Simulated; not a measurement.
# C₄H₅F: reading failed and doubtful runs

Aim: try 3 inputs for C₄H₅F as typed, read how each ends, and find what has to change.

The runs use an electronic-structure code, Gaussian basis; the settings change from run to run.

### Step 1. The geometry

An earlier PBE0-D4 in a triple-zeta def2 set relaxation fixed the geometry.

10 atoms, charge 0, spin multiplicity 1.

Atoms are counted from 1 here; the program's logs count them from 0.

Bond lengths: C1–C2 1.466 Å, C1–H6 1.094 Å, C1–H7 1.094 Å, C1–H8 1.091 Å, C2–C3 1.280 Å, C2–C5 1.550 Å, C3–F4 1.313 Å, C3–C5 1.459 Å, C5–H9 1.093 Å, C5–H10 1.093 Å. Angles: C2–C1–H6 110.7°, C2–C1–H7 110.6°, C2–C1–H8 111.2°, H6–C1–H7 107.2°, H6–C1–H8 108.5°, H7–C1–H8 108.5°, C1–C2–C3 156.5°, C1–C2–C5 142.3°, C3–C2–C5 61.2°, C2–C3–F4 148.6°, C2–C3–C5 68.5°, F4–C3–C5 142.9°, C2–C5–C3 50.3°, C2–C5–H9 119.0°, C2–C5–H10 119.0°, C3–C5–H9 120.4°, C3–C5–H10 120.4°, H9–C5–H10 113.5°.

### Step 2. Try 1

Input file in.yaml:

```yaml
crystal:
  periodic: [true, true, true]
  atoms:
    - {symbol: C, position_ang: [-1.416412, -0.454528, -0.159066]}
    - {symbol: C, position_ang: [0.013586, -0.133370, -0.137229]}
    - {symbol: C, position_ang: [1.240254, -0.212932, -0.495048]}
    - {symbol: F, position_ang: [2.148088, -0.755963, -1.272892]}
    - {symbol: C, position_ang: [1.058736, 0.759811, 0.577739]}
    - {symbol: H, position_ang: [-2.009264, 0.438866, -0.375213]}
    - {symbol: H, position_ang: [-1.742261, -0.830359, 0.815078]}
    - {symbol: H, position_ang: [-1.639277, -1.209739, -0.914349]}
    - {symbol: H, position_ang: [1.352765, 0.515673, 1.601920]}
    - {symbol: H, position_ang: [1.076884, 1.831339, 0.362060]}
basis:
  gaussian: {orbitals: aug-pcseg-2, fitting: {mean_field: def2-universal-jkfit}}
hamiltonian: {xc: {name: PBE-QIDH}}
output: {forces: true}
```

On the command line:

```console
dft run in.yaml --threads 2 --pin off --events-out ev --progress --plain --max-ram 4352MiB
```

Output:

```text
Error: YAML parse error: error: line 2 column 3: crystal: missing field `lattice` (a structure is typed as `lattice` and `atoms`, a molecule's as `atoms` in Å alone, or read from a run's directory, `checkpoint`)
 --> <input>:2:3
  |
1 | crystal:
2 |   periodic: [true, true, true]
  |   ^ crystal: missing field `lattice` (a structure is typed as `lattice` and `atoms`, a molecule's as `atoms` in Å alone, or read from a run's directory, `checkpoint`)
3 |   atoms:
4 |     - {symbol: C, position_ang: [-1.416412, -0.454528, -0.159066]}
  |
```

It took 0.05 s on 2 threads of Arm Neoverse V1, shared host.

Diagnosis: Refused before any calculation. The molecule is marked periodic without a cell. Cure: set periodic to false, or give a lattice.

### Step 3. Try 2

Input file in.yaml:

```yaml
crystal:
  periodic: [false, false, false]
  atoms:
    - {symbol: C, position_ang: [-1.416412, -0.454528, -0.159066]}
    - {symbol: C, position_ang: [0.013586, -0.133370, -0.137229]}
    - {symbol: C, position_ang: [1.240254, -0.212932, -0.495048]}
    - {symbol: F, position_ang: [2.148088, -0.755963, -1.272892]}
    - {symbol: C, position_ang: [1.058736, 0.759811, 0.577739]}
    - {symbol: H, position_ang: [-2.009264, 0.438866, -0.375213]}
    - {symbol: H, position_ang: [-1.742261, -0.830359, 0.815078]}
    - {symbol: H, position_ang: [-1.639277, -1.209739, -0.914349]}
    - {symbol: H, position_ang: [1.352765, 0.515673, 1.601920]}
    - {symbol: H, position_ang: [1.076884, 1.831339, 0.362060]}
basis:
  gaussian: {orbitals: cc-pVDZ, final_grid: {core_spheres: 5, valence_spheres: 4, degree: 11}, point_charges: [{charge: 0.50, position_ang: [5.263, 0.871, -0.831]}]}
total_charge: -1
magnetization: {spin_polarized: true, initial_magnetization: 1}
hamiltonian: {xc: {name: B3LYP-D3}}
```

The command is unchanged.

Output:

```text
Error: YAML parse error: error: line 18 column 19: hamiltonian.xc: no functional is named "B3LYP-D3"; the names, which are not case-sensitive, are SVWN5, SPW92, PBE, PBE0, PBEsol, revPBE, revPBE0, RPBE, rPW86-PBE, HSE06, wPBEh, LC-wPBE, HISS, HF, BLYP, B3LYP, B3LYP5, BHLYP, CAM-B3LYP, r2SCAN, r2SCANh, r2SCAN0, r2SCAN50, B97, wB97, wB97X, wB97X-V, B97M-V, wB97M-V, B2PLYP, B2GP-PLYP, PBE0-DH, PBE-QIDH
  --> <input>:18:19
   |
16 | total_charge: -1
17 | magnetization: {spin_polarized: true, initial_magnetization: 1}
18 | hamiltonian: {xc: {name: B3LYP-D3}}
   |                   ^ hamiltonian.xc: no functional is named "B3LYP-D3"; the names, which are not case-sensitive, are SVWN5, SPW92, PBE, PBE0, PBEsol, revPBE, revPBE0, RPBE, rPW86-PBE, HSE06, wPBEh, LC-wPBE, HISS, HF, BLYP, B3LYP, B3LYP5, BHLYP, CAM-B3LYP, r2SCAN, r2SCANh, r2SCAN0, r2SCAN50, B97, wB97, wB97X, wB97X-V, B97M-V, wB97M-V, B2PLYP, B2GP-PLYP, PBE0-DH, PBE-QIDH
```

It took 0.05 s on 2 threads of Arm Neoverse V1, shared host.

Diagnosis: Refused before any calculation. The method's name isn't one that the program takes here. It also asks for charge -1 and multiplicity 2, another species or state than the molecule above. Cure: name a functional that the program knows, and remove the point charge, and set charge and spin to those of the species named.

### Step 4. Try 3

Input file in.yaml:

```yaml
crystal:
  periodic: [false, false, false]
  atoms:
    - {symbol: C, position_ang: [-2.676631, -0.858933, -0.300591]}
    - {symbol: C, position_ang: [0.025674, -0.252032, -0.259325]}
    - {symbol: C, position_ang: [2.343740, -0.402384, -0.935505]}
    - {symbol: F, position_ang: [4.059299, -1.428563, -2.405419]}
    - {symbol: C, position_ang: [2.000721, 1.435835, 1.091769]}
    - {symbol: H, position_ang: [-3.796960, 0.829337, -0.709049]}
    - {symbol: H, position_ang: [-3.292397, -1.569151, 1.540274]}
    - {symbol: H, position_ang: [-3.097786, -2.286076, -1.727870]}
    - {symbol: H, position_ang: [2.556357, 0.974482, 3.027192]}
    - {symbol: H, position_ang: [2.035017, 3.460731, 0.684195]}
basis:
  gaussian: {orbitals: aug-cc-pVDZ, fitting: {mean_field: def2-universal-jkfit}}
hamiltonian: {xc: {name: revPBE}, dispersion: d4}
output: {forces: true}
```

Same command.

Output, shortened:

```text
Functional definition: revPBE
  name "revPBE"
  cite "Zhang & Yang, Phys. Rev. Lett. 80, 890 (1998) doi:10.1103/PhysRevLett.80.890"
  cite "Perdew, Burke & Ernzerhof, Phys. Rev. Lett. 77, 3865 (1996) doi:10.1103/PhysRevLett.77.3865"
[...]
467 factors; integrals over basis functions are off by at most 5.7e-1 eV
[...]
mean field -6907.37007867 eV, -253.8411684076 hartree, gradient 2.0e-6 eV, S^2 0.000000; 8 other end points of the search recorded, 0 dependent functions left out
[...]
reference -6907.37023286 eV, -253.8411740737 hartree; 19, 19 occupied and 141, 141 virtual orbitals, 467 factors
Total energy: -6907.82135141 eV, -253.8577523747 hartree
Atom 0 at    -2.676631    -0.858933    -0.300591 Å, force    -1.726715    -0.109574     0.027750 eV/Å
Atom 1 at     0.025674    -0.252032    -0.259325 Å, force     1.685699    -0.612181    -0.331510 eV/Å
Atom 2 at     2.343740    -0.402384    -0.935505 Å, force    -1.343366     0.381113     0.154558 eV/Å
Atom 3 at     4.059299    -1.428563    -2.405419 Å, force    -1.396420     0.773383     1.214249 eV/Å
Atom 4 at     2.000721     1.435835     1.091769 Å, force     0.439686     0.945441     0.883722 eV/Å
Atom 5 at    -3.796960     0.829337    -0.709049 Å, force     1.520717    -2.289869     0.542186 eV/Å
Atom 6 at    -3.292397    -1.569151     1.540274 Å, force     0.902766     0.954225    -2.494430 eV/Å
Atom 7 at    -3.097786    -2.286076    -1.727870 Å, force     0.645324     1.928811     1.927404 eV/Å
Atom 8 at     2.556357     0.974482     3.027192 Å, force    -0.835725     0.740419    -2.543009 eV/Å
Atom 9 at     2.035017     3.460731     0.684195 Å, force     0.108035    -2.711768     0.619081 eV/Å
Dipole moment:    -1.104137     0.552248     0.848976 e Å
```

Wall time 16 s (2 threads of Arm Neoverse V1, shared host).

Diagnosis: It ended without an error, which proves nothing about the input. The coordinates are in bohr but typed as ångström. The shortest distance is 2.06 Å (C1–H8), against 1.09 Å in the relaxed molecule. Its energy is no property of the relaxed molecule. To mend it, take the coordinates from the file in ångström.

### Step 5. How the tries ended

| try | level | ended | cause | time |
| --- | --- | --- | --- | --- |
| 1 | PBE-QIDH/aug-pcseg-2 | refused | the molecule is marked periodic without a cell | 0.05 s |
| 2 | B3LYP-D3/cc-pVDZ | refused | the method's name isn't one that the program takes here | 0.05 s |
| 3 | revPBE/aug-cc-pVDZ | converged | the coordinates are in bohr but typed as ångström | 16 s |

In words: 2 refused, 1 converged. A refusal costs next to no computing time. The dangerous case is the input that converges on a wrong geometry, charge, spin, basis or grid: often only a look at the input shows it.
